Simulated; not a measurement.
**C3H2ClF: Born-Oppenheimer dynamics**

What does C3H2ClF do in its first 25 fs with a Langevin thermostat, with the temperature set to 1000 K?

Method: BLYP/6-31G* with D3(BJ) dispersion; program: unnamed code, Gaussian basis.

## Step 1: The relaxed structure

An earlier PBE0-D4 in a triple-zeta def2 set relaxation fixed the geometry.

SMILES `C=C=C(F)Cl`, 7 atoms, charge 0, spin multiplicity 1.

Atoms are counted from 1 here; the program's logs count them from 0.

Bond lengths: C1–C2 1.298 Å, C1–H6 1.087 Å, C1–H7 1.087 Å, C2–C3 1.297 Å, C3–F4 1.330 Å, C3–Cl5 1.710 Å. Angles: C2–C1–H6 121.4°, C2–C1–H7 121.4°, H6–C1–H7 117.2°, C1–C2–C3 179.2°, C2–C3–F4 123.2°, C2–C3–Cl5 124.3°, F4–C3–Cl5 112.6°.

## Step 2: Dynamics

The input, in.yaml:

```yaml
crystal:
  periodic: [false, false, false]
  atoms:
    - {symbol: C, position_ang: [-0.366045, -1.052287, 0.812779]}
    - {symbol: C, position_ang: [-0.004771, -0.103711, 0.003431]}
    - {symbol: C, position_ang: [0.353270, 0.856817, -0.791526]}
    - {symbol: F, position_ang: [0.731012, 0.656729, -2.051476]}
    - {symbol: Cl, position_ang: [0.394687, 2.508311, -0.348686]}
    - {symbol: H, position_ang: [0.355923, -1.563896, 1.443738]}
    - {symbol: H, position_ang: [-1.402774, -1.369964, 0.886040]}
basis:
  gaussian: {orbitals: "6-31G*"}
hamiltonian: {xc: {name: BLYP}, dispersion: d3bj}
md: {timestep: 0.5 fs, n_steps: 50, ensemble: nvt_langevin, temperature: 1000, initial_velocities: maxwell_boltzmann, friction: 0.01, seed: 941}
```

The run is started by

```sh
$ dft run in.yaml --threads 2 --pin off --events-out ev --progress --plain --max-ram 4352MiB
```

Output:

```text
Functional definition: BLYP
  name "BLYP"
  cite "Becke, Phys. Rev. A 38, 3098 (1988) doi:10.1103/PhysRevA.38.3098"
  cite "Lee, Yang & Parr, Phys. Rev. B 37, 785 (1988) doi:10.1103/PhysRevB.37.785"
  parameter beta = 0.0042
  parameter a = 0.04918
  parameter b = 0.132
  parameter c = 0.2533
  parameter d = 0.349
  exchange = b88_x(beta = beta)
  correlation = lyp_c(a = a, b = b, c = c, d = d)
928 factors; their error is unknown
mean field evaluation 1: about -18372.2627 eV, gradient 5.0e1 eV
mean field evaluation 2: about -18357.5056 eV, gradient 8.6e1 eV
mean field evaluation 4: about -18378.4035 eV, gradient 9.7e0 eV
mean field evaluation 8: about -18378.6441 eV, gradient 9.1e-2 eV
mean field evaluation 16: about -18378.5830 eV, gradient 1.2e-4 eV
mean field -18378.58303318 eV, -675.4004690184 hartree, gradient 2.3e-5 eV, S^2 0.000000; 0 other end points of the search recorded, 0 dependent functions left out
the calculation of the forces begins
reference -18378.58328487 eV, -675.4004782678 hartree; 23, 23 occupied and 60, 60 virtual orbitals, 928 factors
md step     0: t =     0.00 fs  T =   857.1 K  F+E_penalty+E_count = -18378.87645236 eV  E_kin = 0.775560 eV  (28 SCF iters)
these checks for a lower state are left out or cut short: starts, cluster_reference, orbital_swaps, neighbouring_geometries, increment
928 factors; their error is unknown
mean field -18378.56627541 eV, -675.3998531818 hartree, gradient 2.6e-5 eV, S^2 0.000000; 0 other end points of the search recorded, 0 dependent functions left out
the calculation of the forces begins
reference -18378.56652611 eV, -675.3998623949 hartree; 23, 23 occupied and 60, 60 virtual orbitals, 928 factors
md step     1: t =     0.50 fs  T =   831.2 K  F+E_penalty+E_count = -18378.85998447 eV  E_kin = 0.752095 eV  (31 SCF iters, 3 dispersion substeps)
these checks for a lower state are left out or cut short: starts, cluster_reference, orbital_swaps, neighbouring_geometries, increment
928 factors; their error is unknown
mean field evaluation 32: about -18378.5299 eV, gradient 2.5e-5 eV
mean field -18378.52991077 eV, -675.3985168057 hartree, gradient 2.5e-5 eV, S^2 0.000000; 0 other end points of the search recorded, 0 dependent functions left out
the calculation of the forces begins
reference -18378.53016088 eV, -675.3985259970 hartree; 23, 23 occupied and 60, 60 virtual orbitals, 928 factors
md step     2: t =     1.00 fs  T =   865.5 K  F+E_penalty+E_count = -18378.82386224 eV  E_kin = 0.783087 eV  (31 SCF iters, 3 dispersion substeps)
[... from here on, the SCF cycles and remarks between the steps are left out ...]
md step     3: t =     1.50 fs  T =   869.9 K  F+E_penalty+E_count = -18378.78033092 eV  E_kin = 0.787139 eV  (31 SCF iters, 3 dispersion substeps)
md step     4: t =     2.00 fs  T =   757.3 K  F+E_penalty+E_count = -18378.74017434 eV  E_kin = 0.685227 eV  (31 SCF iters, 3 dispersion substeps)
md step     5: t =     2.50 fs  T =   703.8 K  F+E_penalty+E_count = -18378.71344046 eV  E_kin = 0.636771 eV  (31 SCF iters, 3 dispersion substeps)
md step     6: t =     3.00 fs  T =   738.0 K  F+E_penalty+E_count = -18378.69783259 eV  E_kin = 0.667793 eV  (31 SCF iters, 3 dispersion substeps)
md step     7: t =     3.50 fs  T =   775.2 K  F+E_penalty+E_count = -18378.68664151 eV  E_kin = 0.701385 eV  (31 SCF iters, 3 dispersion substeps)
md step     8: t =     4.00 fs  T =   795.4 K  F+E_penalty+E_count = -18378.67207429 eV  E_kin = 0.719693 eV  (31 SCF iters, 3 dispersion substeps)
md step     9: t =     4.50 fs  T =   781.9 K  F+E_penalty+E_count = -18378.64148300 eV  E_kin = 0.707468 eV  (32 SCF iters, 3 dispersion substeps)
md step    10: t =     5.00 fs  T =   713.4 K  F+E_penalty+E_count = -18378.59415880 eV  E_kin = 0.645490 eV  (32 SCF iters, 3 dispersion substeps)
md step    11: t =     5.50 fs  T =   675.8 K  F+E_penalty+E_count = -18378.53667927 eV  E_kin = 0.611435 eV  (33 SCF iters, 3 dispersion substeps)
md step    12: t =     6.00 fs  T =   586.0 K  F+E_penalty+E_count = -18378.47471589 eV  E_kin = 0.530186 eV  (33 SCF iters, 3 dispersion substeps)
md step    13: t =     6.50 fs  T =   537.2 K  F+E_penalty+E_count = -18378.41410353 eV  E_kin = 0.486105 eV  (33 SCF iters, 3 dispersion substeps)
md step    14: t =     7.00 fs  T =   455.2 K  F+E_penalty+E_count = -18378.36572531 eV  E_kin = 0.411880 eV  (32 SCF iters, 3 dispersion substeps)
md step    15: t =     7.50 fs  T =   459.9 K  F+E_penalty+E_count = -18378.33647461 eV  E_kin = 0.416150 eV  (32 SCF iters, 3 dispersion substeps)
md step    16: t =     8.00 fs  T =   479.9 K  F+E_penalty+E_count = -18378.32533434 eV  E_kin = 0.434246 eV  (32 SCF iters, 3 dispersion substeps)
md step    17: t =     8.50 fs  T =   577.3 K  F+E_penalty+E_count = -18378.33136931 eV  E_kin = 0.522376 eV  (50 SCF iters, 3 dispersion substeps)
md step    18: t =     9.00 fs  T =   542.4 K  F+E_penalty+E_count = -18378.35114609 eV  E_kin = 0.490808 eV  (33 SCF iters, 3 dispersion substeps)
md step    19: t =     9.50 fs  T =   546.3 K  F+E_penalty+E_count = -18378.37806667 eV  E_kin = 0.494322 eV  (32 SCF iters, 3 dispersion substeps)
md step    20: t =    10.00 fs  T =   545.1 K  F+E_penalty+E_count = -18378.40672348 eV  E_kin = 0.493254 eV  (32 SCF iters, 3 dispersion substeps)
md step    21: t =    10.50 fs  T =   542.7 K  F+E_penalty+E_count = -18378.43194164 eV  E_kin = 0.491010 eV  (32 SCF iters, 3 dispersion substeps)
md step    22: t =    11.00 fs  T =   532.7 K  F+E_penalty+E_count = -18378.44976992 eV  E_kin = 0.481997 eV  (32 SCF iters, 3 dispersion substeps)
md step    23: t =    11.50 fs  T =   587.5 K  F+E_penalty+E_count = -18378.45562776 eV  E_kin = 0.531604 eV  (33 SCF iters, 3 dispersion substeps)
md step    24: t =    12.00 fs  T =   595.3 K  F+E_penalty+E_count = -18378.45511058 eV  E_kin = 0.538604 eV  (32 SCF iters, 3 dispersion substeps)
md step    25: t =    12.50 fs  T =   603.2 K  F+E_penalty+E_count = -18378.45743735 eV  E_kin = 0.545815 eV  (32 SCF iters, 3 dispersion substeps)
md step    26: t =    13.00 fs  T =   632.1 K  F+E_penalty+E_count = -18378.46408885 eV  E_kin = 0.571966 eV  (31 SCF iters, 3 dispersion substeps)
md step    27: t =    13.50 fs  T =   591.8 K  F+E_penalty+E_count = -18378.48011232 eV  E_kin = 0.535493 eV  (33 SCF iters, 3 dispersion substeps)
md step    28: t =    14.00 fs  T =   673.5 K  F+E_penalty+E_count = -18378.50702887 eV  E_kin = 0.609385 eV  (33 SCF iters, 3 dispersion substeps)
md step    29: t =    14.50 fs  T =   714.9 K  F+E_penalty+E_count = -18378.53818817 eV  E_kin = 0.646847 eV  (34 SCF iters, 3 dispersion substeps)
md step    30: t =    15.00 fs  T =   762.5 K  F+E_penalty+E_count = -18378.56433283 eV  E_kin = 0.689938 eV  (33 SCF iters, 3 dispersion substeps)
md step    31: t =    15.50 fs  T =   743.2 K  F+E_penalty+E_count = -18378.57784629 eV  E_kin = 0.672445 eV  (33 SCF iters, 3 dispersion substeps)
md step    32: t =    16.00 fs  T =   751.3 K  F+E_penalty+E_count = -18378.57310507 eV  E_kin = 0.679813 eV  (33 SCF iters, 3 dispersion substeps)
md step    33: t =    16.50 fs  T =   768.1 K  F+E_penalty+E_count = -18378.55008479 eV  E_kin = 0.695005 eV  (33 SCF iters, 3 dispersion substeps)
md step    34: t =    17.00 fs  T =   703.0 K  F+E_penalty+E_count = -18378.51309028 eV  E_kin = 0.636063 eV  (33 SCF iters, 3 dispersion substeps)
md step    35: t =    17.50 fs  T =   640.9 K  F+E_penalty+E_count = -18378.46955249 eV  E_kin = 0.579880 eV  (33 SCF iters, 3 dispersion substeps)
md step    36: t =    18.00 fs  T =   555.2 K  F+E_penalty+E_count = -18378.43035259 eV  E_kin = 0.502336 eV  (33 SCF iters, 3 dispersion substeps)
md step    37: t =    18.50 fs  T =   609.2 K  F+E_penalty+E_count = -18378.40104610 eV  E_kin = 0.551201 eV  (33 SCF iters, 3 dispersion substeps)
md step    38: t =    19.00 fs  T =   590.2 K  F+E_penalty+E_count = -18378.38559755 eV  E_kin = 0.534068 eV  (31 SCF iters, 3 dispersion substeps)
md step    39: t =    19.50 fs  T =   556.0 K  F+E_penalty+E_count = -18378.38335181 eV  E_kin = 0.503087 eV  (33 SCF iters, 3 dispersion substeps)
md step    40: t =    20.00 fs  T =   572.8 K  F+E_penalty+E_count = -18378.38979639 eV  E_kin = 0.518271 eV  (33 SCF iters, 3 dispersion substeps)
md step    41: t =    20.50 fs  T =   581.1 K  F+E_penalty+E_count = -18378.40329201 eV  E_kin = 0.525825 eV  (33 SCF iters, 3 dispersion substeps)
md step    42: t =    21.00 fs  T =   582.3 K  F+E_penalty+E_count = -18378.41968149 eV  E_kin = 0.526861 eV  (32 SCF iters, 3 dispersion substeps)
md step    43: t =    21.50 fs  T =   572.6 K  F+E_penalty+E_count = -18378.43377821 eV  E_kin = 0.518097 eV  (33 SCF iters, 3 dispersion substeps)
md step    44: t =    22.00 fs  T =   570.5 K  F+E_penalty+E_count = -18378.43839779 eV  E_kin = 0.516232 eV  (32 SCF iters, 3 dispersion substeps)
md step    45: t =    22.50 fs  T =   524.0 K  F+E_penalty+E_count = -18378.42747341 eV  E_kin = 0.474128 eV  (32 SCF iters, 3 dispersion substeps)
md step    46: t =    23.00 fs  T =   496.2 K  F+E_penalty+E_count = -18378.40576102 eV  E_kin = 0.448998 eV  (33 SCF iters, 3 dispersion substeps)
md step    47: t =    23.50 fs  T =   510.9 K  F+E_penalty+E_count = -18378.38049674 eV  E_kin = 0.462315 eV  (32 SCF iters, 3 dispersion substeps)
md step    48: t =    24.00 fs  T =   471.3 K  F+E_penalty+E_count = -18378.35474636 eV  E_kin = 0.426408 eV  (30 SCF iters, 3 dispersion substeps)
md step    49: t =    24.50 fs  T =   484.3 K  F+E_penalty+E_count = -18378.34133077 eV  E_kin = 0.438187 eV  (33 SCF iters, 3 dispersion substeps)
these checks for a lower state are left out or cut short: starts, cluster_reference, orbital_swaps, neighbouring_geometries, increment
928 factors; their error is unknown
mean field -18378.06131932 eV, -675.3812963877 hartree, gradient 1.0e-5 eV, S^2 0.000000; 0 other end points of the search recorded, 0 dependent functions left out
the calculation of the forces begins
reference -18378.06157693 eV, -675.3813058545 hartree; 23, 23 occupied and 60, 60 virtual orbitals, 928 factors
928 factors; their error is unknown
mean field evaluation 416: about -18378.1191 eV, gradient 2.5e-1 eV
mean field -18378.06131932 eV, -675.3812963877 hartree, gradient 2.5e-5 eV, S^2 0.000000; 1 other end points of the search recorded, 0 dependent functions left out
the calculation of the forces begins
reference -18378.06157693 eV, -675.3813058545 hartree; 23, 23 occupied and 60, 60 virtual orbitals, 928 factors
md step    50: t =    25.00 fs  T =   451.6 K  F+E_penalty+E_count = -18378.34874523 eV  E_kin = 0.408638 eV  (29 SCF iters, 3 dispersion substeps)
Total energy: -18378.34900284 eV, -675.3918685618 hartree
Atom 0 at    -0.322163    -1.081922     0.958425 Å, force     3.143955     2.509614    -2.147910 eV/Å
Atom 1 at    -0.105703    -0.178102    -0.009294 Å, force    -0.395907     0.163307    -0.827979 eV/Å
Atom 2 at     0.250111     0.760680    -0.888838 Å, force    -0.055244     0.916687     2.387833 eV/Å
Atom 3 at     0.851088     0.714095    -2.072248 Å, force    -0.091371    -0.871969    -0.518886 eV/Å
Atom 4 at     0.335205     2.551700    -0.341876 Å, force    -0.413629    -0.983836    -0.163056 eV/Å
Atom 5 at     0.609338    -1.324104     1.432795 Å, force     0.704656    -0.282663     0.944253 eV/Å
Atom 6 at    -1.053467    -1.768340     1.138738 Å, force    -2.892460    -1.451139     0.325744 eV/Å
Dipole moment:    -0.061788    -0.480845     0.203073 e Å
```

Run time: 62 s. Hardware: 2 threads of Arm Neoverse V1, shared host.

## Step 3: The trajectory

Every 4 steps, with energies from the start:

| time (fs) | T (K) | potential (meV) | C3–Cl5 (Å) |
| --- | --- | --- | --- |
| 0.0 | 857 | 0.0 | 1.710 |
| 2.0 | 757 | 136.3 | 1.717 |
| 4.0 | 795 | 204.4 | 1.722 |
| 6.0 | 586 | 401.7 | 1.721 |
| 8.0 | 480 | 551.1 | 1.720 |
| 10.0 | 545 | 469.7 | 1.721 |
| 12.0 | 595 | 421.3 | 1.729 |
| 14.0 | 673 | 369.4 | 1.744 |
| 16.0 | 751 | 303.3 | 1.765 |
| 18.0 | 555 | 446.1 | 1.791 |
| 20.0 | 573 | 486.7 | 1.821 |
| 22.0 | 571 | 438.1 | 1.849 |
| 24.0 | 471 | 521.7 | 1.868 |

Positions (Å) and forces (eV/Å) at 25.0 fs:

```xyz
7

C    -0.322   -1.082    0.958    3.144    2.510   -2.148
C    -0.106   -0.178   -0.009   -0.396    0.163   -0.828
C     0.250    0.761   -0.889   -0.055    0.917    2.388
F     0.851    0.714   -2.072   -0.091   -0.872   -0.519
Cl    0.335    2.552   -0.342   -0.414   -0.984   -0.163
H     0.609   -1.324    1.433    0.705   -0.283    0.944
H    -1.053   -1.768    1.139   -2.892   -1.451    0.326
```

## Step 4: Summary of results

| quantity | value |
| --- | --- |
| length | 50 steps of 0.5 fs |
| temperature, first and last frame | 857, 452 K |
| temperature, second half | mean 604 K, from 452 to 768 K |
| swing of the potential | 551 meV |
| range of C3–Cl5 | 1.710 to 1.875 Å |

In words: From 857 K at the start the temperature swings between 452 and 870 K: with 7 atoms it has no steady value yet; starting near a minimum, about half of the kinetic energy flows into the potential. The first value differs from the one set because the log counts other degrees of freedom than the draw of velocities did. C3–Cl5 swings most, by 0.16 Å; no bond breaks. A run of 25 fs gives no averages.
